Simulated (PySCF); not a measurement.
**UM06-2X/aug-cc-pVDZ run of NO (nitric oxide)**

Wanted: a geometry optimisation of NO (nitric oxide). The job is set up through a Python script.

Program for the calculation: PySCF 2.14.0.

2 further runs of the same task are left out: 2 that didn't finish.

## 1. The molecule

NO has 2 atoms, charge 0, and is taken as a doublet. SMILES: `[N]=O`. The shape is that of a PBE0-D4/def2-TZVP optimisation. The run starts from this shape.

Bond lengths: N1–O2 1.140 Å.

## 2. A structure relaxation at UM06-2X/aug-cc-pVDZ

Input file run.py:

```python
from pyscf import gto, dft
from pyscf.geomopt.geometric_solver import kernel as optimise

mol = gto.Mole()
mol.atom = '''
N       -0.483620       0.177030      -0.243990
O        0.483620      -0.177030       0.243990
'''
mol.charge = 0
mol.verbose = 3
mol.spin = 1
mol.max_memory = 1860
mol.basis = 'aug-cc-pvdz'
mol.build()

mf = dft.UKS(mol, xc='m06-2x')
mf.conv_tol = 1e-10
mf.grids.level = 3
converged, mol_eq = optimise(mf, maxsteps=60, convergence_set='GAU_TIGHT')
print('converged:', converged)
print(mol_eq.tostring())

mf.reset(mol_eq)
mol = mol_eq
mf.kernel()
if not mf.converged:
    mf = mf.newton().run(mf.mo_coeff, mf.mo_occ)
energy = mf.e_tot
print('Final energy', energy)
```

Command:

```sh
OMP_NUM_THREADS=1 python run.py
```

**Question.** What will come out? Wanted: total energy at the end; dipole moment; HOMO energy; LUMO energy; bond length; ⟨S²⟩.

Answer, from the run:

Level: UM06-2X/aug-cc-pVDZ.

| quantity | value |
| --- | --- |
| total energy at the end | -129.86653 Eh |
| dipole moment | 0.12 D |
| HOMO energy (highest over α and β) | -7.86 eV |
| LUMO energy (lowest over α and β) | -1.39 eV |
| bond length | 1.144 Å |
| ⟨S²⟩ | 0.754 |

**Reading.** At the final geometry: Bond lengths: N1–O2 1.144 Å. The optimisation took 13 steps and changed the energy by -0.001 eV. Experiment gives 0.15 D for the dipole moment (NIST CCCBDB), so the computed value is 0.03 D (21 %) too low.

**Sources of the measured values.**

From NIST CCCBDB, for the gas: dipole moment 0.15 D.

Run time: the PySCF run behind this (2 atoms in its input) needed 41 s of wall time on one thread of Arm Neoverse V1. The host was shared, so the time is rough.
